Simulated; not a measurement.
# Data sheet: Zr (DFT)

Zr:
```
Zr
1.0
    3.18297     0.00000     0.00000
   -1.59149     2.75653     0.00000
    0.00000     0.00000     5.11557
Zr
2
Direct
  0.33333   0.66667   0.75000
  0.66667   0.33333   0.25000
```

Space group P6_3/mmc (No. 194), hcp (Mg type); conventional cell a = b = 3.1830 Å, c = 5.1156 Å, α = β = 90.00°, γ = 120.00°.

Method: PBE+D3(BJ) in a plane-wave PAW code. Geometry: relaxed at this level of theory. Other levels are named where they apply.

**Cell and energy**

| Property | Value |
|---|---|
| Volume per atom | 22.44 Å³ |
| Density | 6.75 g/cm³ |

**Electronic structure**

| Property | Value |
|---|---|
| Electronic character | metallic (no gap) |
| Density of states at the Fermi level | 0.89 states/eV per atom (mean over ±0.08 eV) |

Measured values beside these (the calculation is for a static lattice, so differences also hold thermal and zero-point effects unless the basis says static lattice):

```tsv
quantity	measured	PBE+D3(BJ)	basis and source
V (Å³/atom)	23.18	22.44	static lattice; 0 K; as given in K. Lejaeghere, V. Van Speybroeck, G. Van Oost et al., Critical reviews in solid state and materials sciences (2013), arXiv:1204.2733
```

Symmetry was held in the PBE+D3(BJ) relaxation. No spin polarisation was allowed. The pairwise dispersion correction was not fitted to metals. Axis ratios of metals converge slowly with the k-mesh, so a and c are less sure than the volume. Scalar-relativistic: spin–orbit coupling is off unless named, which matters more the heavier the elements.

Potentials: the later of the program's two PAW sets.
